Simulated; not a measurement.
With the unnamed program at the PBEsol level (PAW), KI in the rock salt structure (Fm-3m) relaxes to a = 7.006 Å. K has 6 nearest neighbours from 3.50 Å (octahedral); I has 6 nearest neighbours from 3.50 Å (octahedral). Its formation energy from the elements is -1.47 eV/atom, with no fitted shifts.

It is gapped at this level: 3.87 eV (direct). The valence maximum lies at Γ and the conduction minimum at Γ. HSE06 on the same cell gives 5.03 eV. Gap from PBEsol with spin–orbit coupling: 3.55 eV. The electron mass is 0.32 mₑ (isotropic).

The bulk modulus is 12.2 GPa. The relaxed-ion elastic constants in GPa are C11 = 29.7, C12 = 3.5, C44 = 3.5. The elastic constants imply a Debye temperature near 131 K. Perturbation theory gives ε∞ = 2.95. Born charges are K +1.13, I -1.13 e.

Measured, for comparison: gap (eV) 6.10 [temperature not stated; as given in arXiv:cond-mat/9809176] against 3.87 (3.55 with spin–orbit coupling); HSE06 5.03; B₀ (GPa) 12.7 [0 K or low temperature; 4 K; as given in Klaus Doll, Hermann Stoll, Physical review. B, Condensed matter (1998), arXiv:cond-mat/9801031] against 12.2; ε∞ 2.65 [room temperature; 297 K; as given in H. H. Li, Journal of Physical and Chemical Reference Data (1976), doi:10.1063/1.555536] against 2.95. The calculation is for a static lattice.

The cell was relaxed with PBEsol under the symmetry of its start. The references are the lowest solids computed at this level, not always the standard phases. Spin–orbit coupling is left out wherever it is not named.

Potentials: the later of the program's two PAW sets.
